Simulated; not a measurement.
# BH2+ (triplet): wave-function methods side by side, cc-pVQZ

How much of the correlation energy of BH2+ (triplet) does each wave-function method recover here?

Program: an electronic-structure code, Gaussian basis. Level of theory: cc-pVQZ, core rule «outside noble gas», up to 1 orbitals frozen. These are calculated values, not measurements.

The runs, in order: UHF; CCSD(T) on ROHF; CCSD(T) on UHF; Full CI.

6 further runs of the same task are left out: 1 for a known fault of the program, 2 that didn't finish, 3 set aside as unsound or not needed.

## (1) The geometry

The geometry is a PBE0/def2-TZVP stationary point (not a proven minimum) of the parent state, kept for this charge and spin.

3 atoms, charge 1, spin multiplicity 3.

Atoms are counted from 1 here; the program's logs count them from 0.

Bond lengths: B1–H2 1.179 Å, B1–H3 1.179 Å. Angles: H2–B1–H3 180.0°.

In the tables R marks a restricted open-shell determinant and U an unrestricted one; energies count from the table's Hartree-Fock row.

## (2) UHF

File in.yaml:

```yaml
crystal:
  periodic: [false, false, false]
  atoms:
    - {symbol: B, position_ang: [0.000000, 0.000000, 0.000000]}
    - {symbol: H, position_ang: [0.000000, 0.000000, -1.179181]}
    - {symbol: H, position_ang: [0.000000, 0.000000, 1.179181]}
basis:
  gaussian: {orbitals: cc-pVQZ}
total_charge: 1
magnetization: {spin_polarized: true, initial_magnetization: 2}
hamiltonian: {xc: hf}
output: {orbitals: {seedname: orbitals}}
```

Launch:

```console
$ dft run in.yaml --threads 1 --pin off --events-out ev --progress --plain --max-ram 2393MiB
```

What it wrote:

```text
Functional definition: HF
  name "HF"
  cite "Fock, Z. Phys. 61, 126 (1930) doi:10.1007/BF01340294"
  parent pbe
  exchange = exact_x
  correlation = 0
343 factors; their error is unknown
mean field evaluation 1: about -686.2111 eV, gradient 7.6e0 eV
mean field evaluation 2: about -686.6963 eV, gradient 2.3e0 eV
mean field evaluation 4: about -686.7567 eV, gradient 1.2e-1 eV
mean field evaluation 8: about -686.7583 eV, gradient 4.9e-5 eV
mean field evaluation 16: about -686.7495 eV, gradient 6.8e-1 eV
mean field evaluation 32: about -686.7557 eV, gradient 3.7e-1 eV
mean field evaluation 64: about -685.5547 eV, gradient 5.0e0 eV
mean field evaluation 96: about -686.7600 eV, gradient 6.1e-6 eV
mean field -686.75996513 eV, -25.2379632160 hartree, gradient 6.1e-6 eV, S^2 2.010706; 4 other end points of the search recorded, 0 dependent functions left out
reference -686.75996513 eV, -25.2379632160 hartree; 4, 2 occupied and 111, 113 virtual orbitals, 343 factors
Total energy: -686.75996513 eV, -25.2379632160 hartree
```

Run time: 1.6 s. Hardware: 1 thread of AMD EPYC 7R43, shared host.

From the report: ⟨S²⟩ of the determinant 2.011 (pure triplet: 2.00).

## (3) CCSD(T) on ROHF

in.yaml: that of step 2 with these lines changed.

```diff
@@ -9,4 +9,4 @@
 total_charge: 1
-magnetization: {spin_polarized: true, initial_magnetization: 2}
-hamiltonian: {xc: hf}
-output: {orbitals: {seedname: orbitals}}
+magnetization: {spin_polarized: false, initial_magnetization: 2}
+correlation: {method: ccsd_t, electrons: outside_noble_gas}
+output: {forces: true}
```

Same command.

What it wrote, cut to the lines that bear on the results:

```text
Functional definition: HF
  name "HF"
  cite "Fock, Z. Phys. 61, 126 (1930) doi:10.1007/BF01340294"
  parent pbe
[...]
669 factors; integrals over basis functions are off by at most 1.3e-3 eV
[...]
mean field -686.68198149 eV, -25.2350973699 hartree, gradient 7.4e-6 eV, S^2 2.000000; 6 other end points of the search recorded, 0 dependent functions left out
[...]
determinant -686.68198149 eV, -25.2350973699 hartree, with singles and doubles -689.01044714 eV, -25.3206669044 hartree
determinant -686.61223628 eV, -25.2325342809 hartree, with singles and doubles -689.12069192 eV, -25.3247183254 hartree
determinant -684.25517442 eV, -25.1459138553 hartree, with singles and doubles -686.69274816 eV, -25.2354930379 hartree
determinant -686.68198149 eV, -25.2350973699 hartree, with singles and doubles -688.99478613 eV, -25.3200913728 hartree
[...]
1 core orbitals not correlated: weight in the atoms' cores, before any rotation towards them, 1.000 or more for the frozen orbitals, at most 0.000 for the correlated occupied ones
reference -686.61223628 eV, -25.2325342809 hartree; 3, 1 occupied and 111, 113 virtual orbitals, 669 factors
second order -1.87209979 eV of doubles, -0.08946689 eV of singles
cycle   1  -2.18585112 eV  change   -3.5e-1 eV  update   5.0e-2
[...]
cycle  11  -2.39755538 eV  change   -2.8e-7 eV  update   3.0e-7
perturbative correction -0.06388005 eV, -0.0023475487 hartree
WARN: these amplitudes may be one of several solutions (largest doubles amplitude 0.09, level shift 2.31 eV)
[...]
Total energy: -689.07367172 eV, -25.3229903648 hartree
Atom 0 at     0.000000     0.000000     0.000000 Å, force     0.000000    -0.000000    -0.000000 eV/Å
Atom 1 at     0.000000     0.000000    -1.179181 Å, force    -0.000000     0.000000    -2.811786 eV/Å
Atom 2 at     0.000000     0.000000     1.179181 Å, force     0.000000     0.000000     2.811786 eV/Å
Dipole moment:     0.000000     0.000000     0.000000 e Å
```

Wall time 76 s (1 thread of AMD EPYC 7R43, shared host); peak memory 1.6 GiB.

From the report: correlation -2.4614 eV; T1 0.019; largest double amplitude 0.09. The report flags that the cluster equations may have other roots.

## (4) CCSD(T) on UHF

in.yaml: that of step 3 with these lines changed.

```diff
@@ -9,3 +9,3 @@
 total_charge: 1
-magnetization: {spin_polarized: false, initial_magnetization: 2}
+magnetization: {spin_polarized: true, initial_magnetization: 2}
 correlation: {method: ccsd_t, electrons: outside_noble_gas}
```

The command is unchanged.

What it wrote, cut to the lines that bear on the results:

```text
Functional definition: HF
  name "HF"
  cite "Fock, Z. Phys. 61, 126 (1930) doi:10.1007/BF01340294"
  parent pbe
[...]
669 factors; integrals over basis functions are off by at most 1.3e-3 eV
[...]
mean field -686.75997620 eV, -25.2379636227 hartree, gradient 2.8e-6 eV, S^2 2.010705; 8 other end points of the search recorded, 0 dependent functions left out
determinant -686.75997620 eV, -25.2379636227 hartree, with singles and doubles -689.08747769 eV, -25.3234977249 hartree
determinant -686.75827796 eV, -25.2379012134 hartree, with singles and doubles -689.11441080 eV, -25.3244874984 hartree
determinant -684.29998983 eV, -25.1475607909 hartree, with singles and doubles -686.69548260 eV, -25.2355935268 hartree
determinant -686.75997620 eV, -25.2379636227 hartree, with singles and doubles -689.01303224 eV, -25.3207619049 hartree
[...]
1 core orbitals not correlated: weight in the atoms' cores, before any rotation towards them, 1.000 or more for the frozen orbitals, at most 0.000 for the correlated occupied ones
reference -686.75827796 eV, -25.2379012134 hartree; 3, 1 occupied and 111, 113 virtual orbitals, 669 factors
second order -1.79004968 eV of doubles, -0.00000000 eV of singles
cycle   1  -2.05608758 eV  change   -3.2e-1 eV  update   5.0e-2
[...]
cycle  11  -2.25753161 eV  change   -1.5e-7 eV  update   3.4e-7
perturbative correction -0.05985189 eV, -0.0021995163 hartree
WARN: these amplitudes may be one of several solutions (largest doubles amplitude 0.09, level shift 0.96 eV)
[...]
Total energy: -689.07566145 eV, -25.3230634861 hartree
Atom 0 at     0.000000     0.000000     0.000000 Å, force    -0.000000    -0.000000    -0.000000 eV/Å
Atom 1 at     0.000000     0.000000    -1.179181 Å, force    -0.000000     0.000000    -2.810906 eV/Å
Atom 2 at     0.000000     0.000000     1.179181 Å, force     0.000000     0.000000     2.810906 eV/Å
Dipole moment:    -0.000000    -0.000000     0.000000 e Å
```

It took 1.7 min on 1 thread of AMD EPYC 7R43, shared host; peak memory 1.6 GiB.

From the report: ⟨S²⟩ of the determinant 2.014 (pure triplet: 2.00); correlation -2.3174 eV; T1 0.013; largest double amplitude 0.09. The report flags that the cluster equations may have other roots.

## (5) Full CI

in.yaml: that of step 4 with these lines changed.

```diff
@@ -9,4 +9,3 @@
 total_charge: 1
-magnetization: {spin_polarized: true, initial_magnetization: 2}
-correlation: {method: ccsd_t, electrons: outside_noble_gas}
-output: {forces: true}
+magnetization: {spin_polarized: false, initial_magnetization: 2}
+correlation: {method: fci, electrons: outside_noble_gas}
```

The command is unchanged.

What it wrote:

```text
Functional definition: HF
  name "HF"
  cite "Fock, Z. Phys. 61, 126 (1930) doi:10.1007/BF01340294"
  parent pbe
  exchange = exact_x
  correlation = 0
1340 factors; integrals over basis functions are off by at most 1.7e-7 eV
mean field evaluation 1: about -686.2067 eV, gradient 8.4e0 eV
mean field evaluation 2: about -686.2071 eV, gradient 8.4e0 eV
mean field evaluation 4: about -686.6117 eV, gradient 2.6e-1 eV
mean field evaluation 8: about -686.6122 eV, gradient 8.4e-4 eV
mean field evaluation 16: about -686.6817 eV, gradient 1.1e-1 eV
mean field evaluation 32: about -686.6122 eV, gradient 2.0e-3 eV
mean field -686.68198181 eV, -25.2350973818 hartree, gradient 6.7e-6 eV, S^2 2.000000; 4 other end points of the search recorded, 0 dependent functions left out
mean field evaluation 64: about -686.7594 eV, gradient 1.6e-1 eV
mean field evaluation 96: about -686.7583 eV, gradient 1.6e-4 eV
1 core orbitals not correlated: weight in the atoms' cores, before any rotation towards them, 1.000 or more for the frozen orbitals, at most 0.000 for the correlated occupied ones
reference -686.61223664 eV, -25.2325342939 hartree; 3, 1 occupied and 111, 113 virtual orbitals, 1340 factors
Error: with vectors over 5255205 determinants and the model space of their search the run needs 3.49 GiB of the host's memory, and 2.33 GiB are given
refused for memory
```

It took 12 s on 1 thread of AMD EPYC 7R43, shared host; peak memory 0.66 GiB.

The run was refused for memory; it gives no energy for the table.

## (6) All levels against the top one

No level here is safe as a reference; RCCSD(T) serves as a yardstick only. Rows without a time come out of other runs: HF, MP2 and CCSD of CCSD(T), CCSDT of CCSDT(Q). The times of RCCSD(T), UCCSD(T) include forces.

Differences are taken before rounding.

| method | energy from the lowest RHF (meV) | from RCCSD(T) (meV) | time |
| --- | --- | --- | --- |
| RHF | 0.0 | +2391.7 |  |
| UHF | -78.0 | +2313.7 | 1.6 s |
| RMP2 | -1891.8 | +499.9 |  |
| UMP2 | -1866.3 | +525.3 |  |
| RCCSD | -2327.8 | +63.9 |  |
| UCCSD | -2333.8 | +57.9 |  |
| RCCSD(T) | -2391.7 | 0 | 76 s |
| UCCSD(T) | -2393.7 | -2.0 | 1.7 min |

The program flags RCCSD(T), UCCSD(T) as in doubt (see the logs), so the zero of the table is itself unsure.

## (7) Results

| quantity | value |
| --- | --- |
| RCCSD(T) below the RHF energy | -2.3917 eV |
| RMP2 from RCCSD(T) | +499.9 meV |
| UMP2 from RCCSD(T) | +525.3 meV |
| RCCSD from RCCSD(T) | +63.9 meV |
| UCCSD(T) from RCCSD(T) | -2.0 meV |
| T1 diagnostic | 0.019 |

UCCSD(T) lands -2.0 meV from the yardstick (0.1 % of the correlation energy). Coupled cluster took another determinant than the lowest Hartree-Fock one. Warnings: coupled cluster took another determinant than the lowest.
